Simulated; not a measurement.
**BH₂− (singlet): one geometry, many settings at a displaced geometry (v2)**

What do other methods and options give for BH₂− (singlet) at this geometry, and how long do they take?

Computed with an electronic-structure code, Gaussian basis. Level: the settings change from run to run.

16 further runs of the same task are left out: 6 that didn't finish, 10 set aside as unsound or not needed.

## 1. The geometry

The geometry is a PBE0/def2-TZVPD stationary point (not a proven minimum) with its atoms shifted at random (size 0.100 Å).

3 atoms, charge -1, spin multiplicity 1.

Atoms are counted from 1 here; the program's logs count them from 0.

Bond lengths: B1–H2 1.254 Å, B1–H3 1.238 Å. Angles: H2–B1–H3 101.6°.

## 2. MRCISD+Q(relaxed)(4,6)/6-31++G**

File in.yaml:

```yaml
crystal:
  periodic: [false, false, false]
  atoms:
    - {symbol: B, position_ang: [0.019891, -0.122136, -0.001179]}
    - {symbol: H, position_ang: [-0.144983, 0.671219, -0.958662]}
    - {symbol: H, position_ang: [-0.068363, 0.638796, 0.971310]}
basis:
  gaussian: {orbitals: "6-31++G**"}
total_charge: -1
correlation: {method: fic_mrcisd_q_relaxed, electrons: outside_noble_gas, active_space: {window: {electrons: 4, orbitals: 6}}}
scf: {lower_state_search: off}
```

The run is started by

```console
dft run in.yaml --threads 1 --pin off --events-out ev --progress --plain --max-ram 2393MiB
```

Output, shortened:

```text
Functional definition: HF
  name "HF"
  cite "Fock, Z. Phys. 61, 126 (1930) doi:10.1007/BF01340294"
  parent pbe
[...]
278 factors; integrals over basis functions are off by at most 1.1e-3 eV
[...]
mean field -699.67238610 eV, -25.7124859342 hartree, gradient 3.0e-6 eV, S^2 0.000000; 0 other end points of the search recorded, 0 dependent functions left out
reference -699.67238610 eV, -25.7124859342 hartree; 4, 4 occupied and 27, 27 virtual orbitals, 278 factors
state -701.09339834 eV, -25.7647071710 hartree
contracted CI cycle   1: correlation 0.00000000 eV, 0.0000000000 hartree, residual 1.14e1 eV
contracted CI cycle   2: correlation -1.72266719 eV, -0.0633068516 hartree, residual 2.41e0 eV
contracted CI cycle   3: correlation -1.81255971 eV, -0.0666103408 hartree, residual 9.62e-1 eV
contracted CI cycle   4: correlation -1.82767265 eV, -0.0671657309 hartree, residual 4.55e-1 eV
contracted CI cycle   5: correlation -1.83130796 eV, -0.0672993262 hartree, residual 2.12e-1 eV
contracted CI cycle   6: correlation -1.83209217 eV, -0.0673281455 hartree, residual 9.86e-2 eV
contracted CI cycle   7: correlation -1.83227281 eV, -0.0673347839 hartree, residual 5.17e-2 eV
contracted CI cycle   8: correlation -1.83232653 eV, -0.0673367581 hartree, residual 2.93e-2 eV
contracted CI cycle   9: correlation -1.83234524 eV, -0.0673374457 hartree, residual 1.60e-2 eV
contracted CI cycle  10: correlation -1.83235124 eV, -0.0673376659 hartree, residual 9.55e-3 eV
contracted CI cycle  11: correlation -1.83235324 eV, -0.0673377395 hartree, residual 5.34e-3 eV
contracted CI cycle  12: correlation -1.83235385 eV, -0.0673377620 hartree, residual 3.02e-3 eV
contracted CI cycle  13: correlation -1.83235403 eV, -0.0673377687 hartree, residual 1.68e-3 eV
contracted CI cycle  14: correlation -1.83235409 eV, -0.0673377707 hartree, residual 1.00e-3 eV
state -701.09339834 eV, -25.7647071710 hartree; corrected -702.99377179 eV, -25.8345446069 hartree
Total energy: -702.99377179 eV, -25.8345446069 hartree
Checks for a lower state left out: stability, starts, cluster_reference, orbital_swaps, neighbouring_geometries, increment
```

Run time: 0.78 s. Hardware: 1 thread of Arm Neoverse V2, shared host.

From the report: 125 determinants; active occupations 1.97, 1.89, 0.06, 0.05, 0.02, 0.01.

## 3. BCCD(T) on UHF/6-31++G**

Changes to in.yaml since step 2:

```diff
@@ -9,3 +9,3 @@
 total_charge: -1
-correlation: {method: fic_mrcisd_q_relaxed, electrons: outside_noble_gas, active_space: {window: {electrons: 4, orbitals: 6}}}
-scf: {lower_state_search: off}
+magnetization: {spin_polarized: true, initial_magnetization: 0}
+correlation: {method: bccd_t, electrons: outside_noble_gas, diis_vectors: 4}
```

Launched as before.

Output, shortened:

```text
Functional definition: HF
  name "HF"
  cite "Fock, Z. Phys. 61, 126 (1930) doi:10.1007/BF01340294"
  parent pbe
[...]
278 factors; integrals over basis functions are off by at most 1.1e-3 eV
[...]
mean field -699.89838100 eV, -25.7207910935 hartree, gradient 1.5e-6 eV, S^2 0.635887; 20 other end points of the search recorded, 0 dependent functions left out
determinant -699.89838100 eV, -25.7207910935 hartree, with singles and doubles -702.83513522 eV, -25.8287148205 hartree
determinant -699.39599987 eV, -25.7023289274 hartree, with singles and doubles -702.33708562 eV, -25.8104118353 hartree
determinant -698.20498149 eV, -25.6585598093 hartree, with singles and doubles -700.68751751 eV, -25.7497913256 hartree
determinant -697.99926786 eV, -25.6509999730 hartree, with singles and doubles -700.39214793 eV, -25.7389366936 hartree
[...]
determinant -696.52488261 eV, -25.5968173144 hartree, with singles and doubles -699.64888870 eV, -25.7116224208 hartree
determinant -696.43751642 eV, -25.5936066660 hartree, with singles and doubles -699.74312273 eV, -25.7150854573 hartree
determinant -699.89838100 eV, -25.7207910935 hartree, with singles and doubles -702.86431546 eV, -25.8297871745 hartree
determinant -699.39599987 eV, -25.7023289274 hartree, with singles and doubles -702.40071306 eV, -25.8127501005 hartree
1 core orbitals not correlated: weight in the atoms' cores, before any rotation towards them, 1.000 or more for the frozen orbitals, at most 0.000 for the correlated occupied ones
reference -699.89838100 eV, -25.7207910935 hartree; 3, 3 occupied and 27, 27 virtual orbitals, 278 factors
second order -2.36222327 eV of doubles, -0.00000000 eV of singles
cycle   1  -2.99442815 eV  change   -2.8e-2 eV  update   2.4e-2
[...]
cycle  29  -2.96626979 eV  change   -4.4e-7 eV  update   1.0e-6
perturbative correction -0.09446048 eV, -0.0034713587 hartree
Total energy: -702.95911127 eV, -25.8332708563 hartree
```

Run time: 1.9 s. Hardware: 1 thread of Arm Neoverse V2, shared host.

From the report: ⟨S²⟩ of the determinant 0.636 (pure singlet: 0.00); correlation -3.0607 eV; largest double amplitude 0.12. The determinant is far from a pure spin state, so its energy mixes those of several spin states (harmless only where they are near-degenerate, as at dissociation).

## 4. CCSDT(Q) on UHF/def2-mTZVP

Changes to in.yaml since step 3:

```diff
@@ -7,5 +7,5 @@
 basis:
-  gaussian: {orbitals: "6-31++G**"}
+  gaussian: {orbitals: def2-mTZVP}
 total_charge: -1
 magnetization: {spin_polarized: true, initial_magnetization: 0}
-correlation: {method: bccd_t, electrons: outside_noble_gas, diis_vectors: 4}
+correlation: {method: ccsdt_q, electrons: outside_noble_gas, diis_vectors: 12}
```

Same command.

Output, shortened:

```text
Functional definition: HF
  name "HF"
  cite "Fock, Z. Phys. 61, 126 (1930) doi:10.1007/BF01340294"
  parent pbe
[...]
423 factors; integrals over basis functions are off by at most 1.9e-7 eV
[...]
mean field -699.86809497 eV, -25.7196781024 hartree, gradient 1.6e-6 eV, S^2 0.656701; 10 other end points of the search recorded, 0 dependent functions left out
determinant -699.86809497 eV, -25.7196781024 hartree, with singles and doubles -702.31602111 eV, -25.8096377288 hartree
determinant -699.17495541 eV, -25.6942056934 hartree, with singles and doubles -701.91548776 eV, -25.7949183998 hartree
determinant -696.49706777 eV, -25.5957951379 hartree, with singles and doubles -698.74629755 eV, -25.6784528077 hartree
determinant -699.86809497 eV, -25.7196781024 hartree, with singles and doubles -702.32628392 eV, -25.8100148804 hartree
determinant -699.17495541 eV, -25.6942056934 hartree, with singles and doubles -701.94012203 eV, -25.7958236923 hartree
determinant -699.59304517 eV, -25.7095702088 hartree, with singles and doubles -702.31605352 eV, -25.8096389198 hartree
determinant -699.59304517 eV, -25.7095702088 hartree, with singles and doubles -702.31634338 eV, -25.8096495722 hartree
1 core orbitals not correlated: weight in the atoms' cores, before any rotation towards them, 1.000 or more for the frozen orbitals, at most 0.000 for the correlated occupied ones
reference -699.86809497 eV, -25.7196781024 hartree; 3, 3 occupied and 21, 21 virtual orbitals, 423 factors
second order -1.93219703 eV of doubles, -0.00000000 eV of singles
cycle   1  -2.26882550 eV  change   -3.4e-1 eV  update   5.5e-2
[...]
cycle  28  -2.54601147 eV  change    2.8e-8 eV  update   1.3e-7
perturbative correction -0.00264887 eV, -0.0000973443 hartree
Total energy: -702.41675532 eV, -25.8133396427 hartree
```

Wall time 3 s (1 thread of Arm Neoverse V2, shared host).

From the report: ⟨S²⟩ of the determinant 0.657 (pure singlet: 0.00); correlation -2.5487 eV; T1 0.137; largest double amplitude 0.16. The determinant is far from a pure spin state, so its energy mixes those of several spin states (harmless only where they are near-degenerate, as at dissociation).

## 5. NEVPT2(6,6)/cc-pVDZ

File in.yaml:

```yaml
crystal:
  periodic: [false, false, false]
  atoms:
    - {symbol: B, position_ang: [0.019891, -0.122136, -0.001179]}
    - {symbol: H, position_ang: [-0.144983, 0.671219, -0.958662]}
    - {symbol: H, position_ang: [-0.068363, 0.638796, 0.971310]}
basis:
  gaussian: {orbitals: cc-pVDZ}
total_charge: -1
correlation: {method: sc_nevpt2, electrons: valence, active_space: {window: {electrons: 6, orbitals: 6}}}
accuracy: high
```

Launched as before.

Output:

```text
Functional definition: HF
  name "HF"
  cite "Fock, Z. Phys. 61, 126 (1930) doi:10.1007/BF01340294"
  parent pbe
  exchange = exact_x
  correlation = 0
468 factors; integrals over basis functions are off by at most 2.8e-9 eV
mean field evaluation 1: about -698.5043 eV, gradient 1.1e1 eV
mean field evaluation 2: about -698.5042 eV, gradient 1.1e1 eV
mean field evaluation 4: about -699.1862 eV, gradient 9.2e-1 eV
mean field evaluation 8: about -699.1961 eV, gradient 5.3e-5 eV
mean field -699.19611461 eV, -25.6949832798 hartree, gradient 4.5e-8 eV, S^2 0.000000; 0 other end points of the search recorded, 0 dependent functions left out; unrestricted orbitals would lower it
reference -699.19611461 eV, -25.6949832798 hartree; 4, 4 occupied and 20, 20 virtual orbitals, 468 factors
state -700.43947536 eV, -25.7406759445 hartree
state -700.43947536 eV, -25.7406759445 hartree; corrected -701.94583647 eV, -25.7960336943 hartree
Total energy: -701.94583647 eV, -25.7960336943 hartree
```

Wall time 0.39 s (1 thread of Arm Neoverse V2, shared host).

From the report: 200 determinants; active occupations 1.98, 1.98, 1.89, 0.10, 0.02, 0.02.

## 6. BCCD(T)/def2-SVPD

File in.yaml:

```yaml
crystal:
  periodic: [false, false, false]
  atoms:
    - {symbol: B, position_ang: [0.019891, -0.122136, -0.001179]}
    - {symbol: H, position_ang: [-0.144983, 0.671219, -0.958662]}
    - {symbol: H, position_ang: [-0.068363, 0.638796, 0.971310]}
basis:
  gaussian: {orbitals: def2-SVPD, point_charges: [{charge: 0.50, position_ang: [2.811, -0.520, -0.821]}]}
total_charge: -1
magnetization: {spin_polarized: true, initial_magnetization: 0}
hamiltonian: {xc: {name: r2SCAN}}
correlation: {method: bccd_t, electrons: outside_noble_gas}
scf: {lower_state_search: off}
```

The command is unchanged.

Output, shortened:

```text
Functional definition: r2SCAN
  name "r2SCAN"
  cite "Furness, Kaplan, Ning, Perdew & Sun, J. Phys. Chem. Lett. 11, 8208 (2020) doi:10.1021/acs.jpclett.0c02405"
  cite "Furness, Kaplan, Ning, Perdew & Sun, J. Phys. Chem. Lett. 11, 9248 (2020) doi:10.1021/acs.jpclett.0c03077"
  parent r2scan
[...]
359 factors; integrals over basis functions are off by at most 1.1e-3 eV
[...]
a density is far from that of the atoms, so the factors are made again for it
373 factors; integrals over basis functions are off by at most 1.1e-3 eV
[...]
mean field -706.85779552 eV, -25.9765448598 hartree, gradient 1.9e-6 eV, S^2 0.000000; 1 other end points of the search recorded, 0 dependent functions left out
1 core orbitals not correlated: weight in the atoms' cores, before any rotation towards them, 1.000 or more for the frozen orbitals, at most 0.000 for the correlated occupied ones
reference -701.44772408 eV, -25.7777284015 hartree; 3, 3 occupied and 32, 32 virtual orbitals, 373 factors
second order -2.85879604 eV of doubles, -0.07103869 eV of singles
cycle   1  -3.37527085 eV  change   -4.5e-1 eV  update   6.1e-2
[...]
cycle  13  -3.59177890 eV  change    3.5e-6 eV  update   3.8e-6
perturbative correction -0.10709515 eV, -0.0039356740 hartree
Total energy: -705.14659813 eV, -25.9136595156 hartree
Checks for a lower state left out: stability, starts, cluster_reference, orbital_swaps, neighbouring_geometries, increment
```

It took 1.4 s on 1 thread of Arm Neoverse V2, shared host.

From the report: ⟨S²⟩ of the determinant 0.000 (pure singlet: 0.00); correlation -3.6989 eV; largest double amplitude 0.13.

## 7. CISD/6-31++G**

File in.yaml:

```yaml
crystal:
  periodic: [false, false, false]
  atoms:
    - {symbol: B, position_ang: [0.019891, -0.122136, -0.001179]}
    - {symbol: H, position_ang: [-0.144983, 0.671219, -0.958662]}
    - {symbol: H, position_ang: [-0.068363, 0.638796, 0.971310]}
basis:
  gaussian: {orbitals: "6-31++G**"}
total_charge: -1
correlation: {active_space: {ras: {orbitals: [3, 0, 27], electrons: 6, max_holes: 2, max_particles: 2}, fixed_orbitals: true}}
scf: {lower_state_search: full}
```

Same command.

Output:

```text
Functional definition: HF
  name "HF"
  cite "Fock, Z. Phys. 61, 126 (1930) doi:10.1007/BF01340294"
  parent pbe
  exchange = exact_x
  correlation = 0
278 factors; integrals over basis functions are off by at most 1.1e-3 eV
mean field evaluation 1: about -698.6862 eV, gradient 1.2e1 eV
mean field evaluation 2: about -698.6849 eV, gradient 1.2e1 eV
mean field evaluation 4: about -699.6308 eV, gradient 1.5e0 eV
mean field evaluation 8: about -699.6724 eV, gradient 2.8e-3 eV
mean field evaluation 16: about -696.4394 eV, gradient 1.7e-1 eV
mean field evaluation 32: about -696.4375 eV, gradient 1.3e-3 eV
mean field -699.67238610 eV, -25.7124859342 hartree, gradient 3.0e-6 eV, S^2 0.000000; 3 other end points of the search recorded, 0 dependent functions left out
reference -699.67238610 eV, -25.7124859342 hartree; 4, 4 occupied and 27, 27 virtual orbitals, 278 factors
state -702.73025254 eV, -25.8248604533 hartree
Total energy: -702.73025254 eV, -25.8248604533 hartree
```

Run time: 0.36 s. Hardware: 1 thread of Arm Neoverse V2, shared host.

From the report: 5,428 determinants.

## 8. The runs in one table

Where basis and cores are those of an earlier FCI/6-31++G** run (-702.9834 eV), and the state is the same kind, the miss against it is given.

| level | correlated | functions | energy (eV) | from FCI (meV) | time |
| --- | --- | --- | --- | --- | --- |
| MRCISD+Q(relaxed)(4,6)/6-31++G** | outside noble gas | 31 | -702.9938 | -10.4 | 0.78 s |
| BCCD(T) on UHF/6-31++G** | outside noble gas | 31 | -702.9591 | 24.3 | 1.9 s |
| CCSDT(Q) on UHF/def2-mTZVP | outside noble gas | 25 | -702.4168 |  | 3 s |
| NEVPT2(6,6)/cc-pVDZ | valence | 24 | -701.9458 |  | 0.39 s |
| BCCD(T)/def2-SVPD (beside a point charge, on r2SCAN orbitals) | outside noble gas | 36 | -705.1466 |  | 1.4 s |
| CISD/6-31++G** | outside noble gas | 31 | -702.7303 | 253.2 | 0.36 s |

## 9. Outcome

```
quantity                            value
    runs                                6
quickest           CISD/6-31++G**, 0.36 s
 slowest  CCSDT(Q) on UHF/def2-mTZVP, 3 s
```

**Reading.** Total energies in different bases, with other cores or another treatment of relativity can't be set against each other. CCSDT(Q) on UHF/def2-mTZVP took 8 times as long as CISD/6-31++G**; the jobs differ in more than the method. Among the correlated runs with a miss given, it spans -10 to +253 meV.
